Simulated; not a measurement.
**C₃H₆ (SMILES C=CC): functionals against CCSD(T) at one geometry**

The atoms stand at a structure displaced at random from a GFN2-xTB minimum. How far do the functionals agree with CCSD(T) there?

Program: an electronic-structure code, Gaussian basis. Level of theory: single points in def2-TZVPP. These are calculated values, not measurements.

Correlated methods freeze the cores.

**1. Starting geometry**

9 atoms, charge 0, spin multiplicity 1.

Atoms are counted from 1 here; the program's logs count them from 0.

Bond lengths: C1–C2 1.324 Å, C1–H4 1.074 Å, C1–H5 1.069 Å, C2–C3 1.484 Å, C2–H6 1.110 Å, C3–H7 1.113 Å, C3–H8 1.064 Å, C3–H9 1.107 Å. Angles: C2–C1–H4 120.6°, C2–C1–H5 120.2°, H4–C1–H5 119.3°, C1–C2–C3 124.2°, C1–C2–H6 118.5°, C3–C2–H6 117.2°, C2–C3–H7 111.7°, C2–C3–H8 113.7°, C2–C3–H9 111.3°, H7–C3–H8 107.6°, H7–C3–H9 106.0°, H8–C3–H9 106.1°.

Geometry (Å):

```
atom    x (Å)    y (Å)    z (Å)
  C1  -1.1223   0.4099  -0.6674
  C2   0.1619   0.3942  -0.3466
  C3   0.7594  -0.5160   0.6622
  H4  -1.8096  -0.2712  -0.2021
  H5  -1.4858   1.1042  -1.3950
  H6   0.8363   1.1339  -0.8252
  H7   0.6222  -1.5849   0.3835
  H8   1.7995  -0.3550   0.8209
  H9   0.2754  -0.3932   1.6506
```

**2. CCSD(T)/def2-TZVPP**

Contents of run/in.yaml:

```yaml
crystal:
  periodic: [false, false, false]
  atoms:
    - {symbol: C, position_ang: [-1.122300, 0.409900, -0.667400]}
    - {symbol: C, position_ang: [0.161900, 0.394200, -0.346600]}
    - {symbol: C, position_ang: [0.759400, -0.516000, 0.662200]}
    - {symbol: H, position_ang: [-1.809600, -0.271200, -0.202100]}
    - {symbol: H, position_ang: [-1.485800, 1.104200, -1.395000]}
    - {symbol: H, position_ang: [0.836300, 1.133900, -0.825200]}
    - {symbol: H, position_ang: [0.622200, -1.584900, 0.383500]}
    - {symbol: H, position_ang: [1.799500, -0.355000, 0.820900]}
    - {symbol: H, position_ang: [0.275400, -0.393200, 1.650600]}
basis:
  gaussian: {orbitals: def2-TZVPP}
correlation: {method: ccsd_t}
output: {forces: true}
```

No record of the launch command was kept for these runs.

**3. PBE0-D4/def2-TZVPP**

run/in.yaml: that of step 2 with these lines changed.

```diff
@@ -14,3 +14,3 @@
   gaussian: {orbitals: def2-TZVPP}
-correlation: {method: ccsd_t}
-output: {forces: true}
+hamiltonian: {xc: pbe0, dispersion: d4}
+output: {forces: true, orbitals: {seedname: orbitals}}
```

**4. wB97M-V/def2-TZVPP**

run/in.yaml: that of step 3 with these lines changed.

```diff
@@ -14,3 +14,3 @@
   gaussian: {orbitals: def2-TZVPP}
-hamiltonian: {xc: pbe0, dispersion: d4}
-output: {forces: true, orbitals: {seedname: orbitals}}
+hamiltonian: {xc: {name: wB97M-V}}
+output: {forces: true}
```

**5. r2SCAN-D4/def2-TZVPP**

run/in.yaml: that of step 4 with these lines changed.

```diff
@@ -14,3 +14,3 @@
   gaussian: {orbitals: def2-TZVPP}
-hamiltonian: {xc: {name: wB97M-V}}
+hamiltonian: {xc: r2scan, dispersion: d4}
 output: {forces: true}
```

**6. PBE-D4/def2-TZVPP**

run/in.yaml: that of step 5 with these lines changed.

```diff
@@ -14,3 +14,3 @@
   gaussian: {orbitals: def2-TZVPP}
-hamiltonian: {xc: r2scan, dispersion: d4}
+hamiltonian: {xc: pbe, dispersion: d4}
 output: {forces: true}
```

**7. wB97X-V/def2-TZVPP**

run/in.yaml: that of step 6 with these lines changed.

```diff
@@ -14,3 +14,3 @@
   gaussian: {orbitals: def2-TZVPP}
-hamiltonian: {xc: pbe, dispersion: d4}
+hamiltonian: {xc: {name: wB97X-V}}
 output: {forces: true}
```

**8. CAM-B3LYP-D4/def2-TZVPP**

run/in.yaml: that of step 7 with these lines changed.

```diff
@@ -14,3 +14,3 @@
   gaussian: {orbitals: def2-TZVPP}
-hamiltonian: {xc: {name: wB97X-V}}
+hamiltonian: {xc: {name: CAM-B3LYP}, dispersion: d4}
 output: {forces: true}
```

(Steps that only read results are left out.)

What does the calculation give? Wanted: energy less free atoms, CCSD(T)/def2-TZVPP; RMS force component; RMS force error; HOMO and LUMO, PBE0-D4; T1 diagnostic.

As calculated:

| quantity | value |
| --- | --- |
| energy less free atoms, CCSD(T)/def2-TZVPP | -3510.7 kJ/mol |
| RMS force component | 0.450 to 0.537 eV/Å over the methods |
| RMS force error | PBE0-D4 0.220, wB97M-V 0.215, r2SCAN-D4 0.178, PBE-D4 0.202, wB97X-V 0.204, CAM-B3LYP-D4 0.262 eV/Å |
| HOMO and LUMO, PBE0-D4 | -7.30 and 0.22 eV |
| T1 diagnostic | 0.010 |

What this shows: Against CCSD(T) the functionals' energies less atoms differ by -144.4 to -72.0 kJ/mol, PBE-D4 by -144.4 kJ/mol. The reference is not at the basis limit: in triple zeta CCSD(T) underbinds, which counts against methods that bind more; the gaps are no ranking. The forces of r2SCAN-D4 come nearest to CCSD(T), those of CAM-B3LYP-D4 are farthest. Frozen-core CCSD(T) forces in triple zeta carry basis errors of their own, and this is one geometry, so small gaps rank nothing.

**Sources of the measured values.**

These values are infrared band positions of propene formed by reaction, either in the gas phase or isolated in solid argon.

In the gas phase, propene produced from 2-propanol over heated alumina absorbs at 3092, 1652 and 920 cm⁻¹, alongside acetone [3]. The first two fit the antisymmetric =CH₂ stretch and the C=C stretch, and are the clearest to compare. The 920 cm⁻¹ band is less selective, because the =CH₂ wag and a skeletal mode with C–C stretching character lie close together there.

In argon at 4 K, propene from the pyrolysis of 2-cyclopentenone shows bands at 998 and 1044 cm⁻¹, identified by their match with literature spectra [2]. They probably correspond to the vinyl C–H out-of-plane bend and a methyl rock.

A band at 1027 cm⁻¹, seen in argon at 3.5 K after 254 nm irradiation, was assigned to a CC wagging mode of propene [1]. This is unusual, since the vinyl wagging modes normally lie near 990 and 910 cm⁻¹, and the assignment is doubtful as a benchmark.

Harmonic calculations should lie above the observed fundamentals through anharmonicity, by roughly 4–5% for the C–H stretch and 2% for the C=C stretch.

Sources

[1] "The enol of isobutyric acid" (2024, doi:10.1039/d4cc01140f)
[2] "Thermal Decomposition of 2-Cyclopentenone" (2024, doi:10.1021/acs.jpca.4c05532)
[3] "Na-Influenced Bulk and Surface Properties of the So-Called Iota(ι)-Alumina: Spectroscopy and Microscopy Studies" (2021, doi:10.3389/fchem.2021.633877)

Wall-clock times with 9 atoms in the input: PBE-D4/def2-TZVPP, 0.65 s; PBE0-D4/def2-TZVPP, 0.75 s; CAM-B3LYP-D4/def2-TZVPP, 0.9 s; r2SCAN-D4/def2-TZVPP, 0.95 s; wB97M-V/def2-TZVPP, 1.8 s; wB97X-V/def2-TZVPP, 1.8 s; CCSD(T)/def2-TZVPP, 47 s. They ran on 4 threads (processor not recorded). The times give a sense of scale, and aren't a controlled comparison. The program was a development build.
